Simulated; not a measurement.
SnO$_{2}$ (rutile): measured values beside static-lattice DFT from the program (plane waves, PAW), each functional on its own relaxed cell.

Basis and source of the measured values:
- a, c: room temperature; as given in Zenji Hiroi, Progress in Solid State Chemistry (2015), arXiv:1503.02262
- ε∞: temperature not stated; as given in Jiangang He, Cesare Franchini, Journal of Physics Condensed Matter (2017), arXiv:1706.08159
- K_Hill: temperature not stated; as given in Cormac Toher, Corey Oses, Jose J. Plata et al., Physical Review Materials (2017), arXiv:1611.05714
- C11, C12, C13, C33, C44: temperature not stated; as given in arXiv:1811.08464

```tsv
quantity	measured	HSE06	LDA	PBE	r²SCAN
a (Å)	4.737	4.755	4.720	4.828	4.759
c (Å)	3.186	3.188	3.189	3.238	3.200
ε∞	4.06	–	4.54	–	4.12
K_Hill (GPa)	212	–	208	–	207
C11 (GPa)	262	–	249	–	254
C12 (GPa)	177	–	179	–	174
C13 (GPa)	156	–	155	–	152
C33 (GPa)	450	–	431	–	437
C44 (GPa)	103	–	94.7	–	99.5
```

Where the basis is not the static lattice, differences also hold thermal and zero-point effects, which the calculations leave out.

All cells were relaxed under the symmetry of their starts (and spin orders); stability against distortions was not tested throughout. Scalar-relativistic: spin–orbit coupling is off unless named, which matters more the heavier the elements.

Potentials: the earlier of the program's two PAW sets. The files were generated under PBE; for other functionals the program regenerates the frozen cores, and for LDA and PBEsol the local potential too.

The program is a plane-wave DFT code.
